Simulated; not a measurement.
# Rock-salt NaBr: properties by level of theory

Reference values: lattice constant a 5.926 Å (measured, low temperature, zero-point motion not removed; as tabulated in Doll and Stoll (1998), arXiv:cond-mat/9801031); bulk modulus 22.6 GPa (measured, 4 K, zero-point motion not removed; as tabulated in Doll and Stoll (1998), arXiv:cond-mat/9801031); cohesive energy 3.03 eV/atom (measured, zero-point energy (Debye) added; as tabulated in Doll and Stoll (1998), arXiv:cond-mat/9801031); band gap 7.1 eV (measured, temperature not stated, not corrected to a static lattice; as tabulated in Aguado et al. (1998), arXiv:cond-mat/9809176).

```csv
level (code),equilibrium lattice constant a (Å),bulk modulus B0 (GPa),cohesive energy (eV/atom),band gap (eV)
revPBE,6.176,15.9,2.64,4.14
PBEsol-D3(BJ),5.806,25.3,3.17,4.25
rVV10,5.945,23.5,2.98,3.88
HSE06,5.992,20.4,2.84,5.37
LC-ωPBE,5.945,21.7,2.87,10.50
Hartree–Fock,6.158,17.5,2.32,12.13
```

Differences from the reference values (errors of the level alone only where the reference is corrected to a static lattice):

```tsv
level	lattice constant a (%)	bulk modulus (%)	band gap (eV)
revPBE	+4.22	-30	-2.96
PBEsol-D3(BJ)	-2.02	+11.9	-2.85
rVV10	+0.32	+4.0	-3.22
HSE06	+1.11	-9.7	-1.73
LC-ωPBE	+0.32	-4.0	+3.40
Hartree–Fock	+3.91	-23	+5.03
```

Nearest: lattice constant a, not ranked (one source); bulk modulus, not ranked (one source); band gap, HSE06.

Computed values are for a static lattice. Spin–orbit coupling is included only where a level's name says +SOC; with heavier elements it mostly lowers gaps and can invert bands.  revPBE: the cell's volume is over a tenth larger than the measured one, which is the level's own overestimate. Band gaps are at the level's own equilibrium cell; HSE06 at the measured cell; Hartree–Fock at the measured cell. Cutoffs and k meshes differ between the levels. The program's density-functional and Hartree–Fock values are scalar-relativistic unless marked +SOC, with PAW data made under PBE.

Caveats: the program's density-functional and Hartree–Fock values are scalar-relativistic unless marked +SOC, with PAW data made under PBE.

Differences are worked out from the printed values.

Free atoms are spin-polarised, in the lowest state found; at levels without +SOC their spin–orbit coupling is left out.

The program is a quantum-chemistry and plane-wave code.
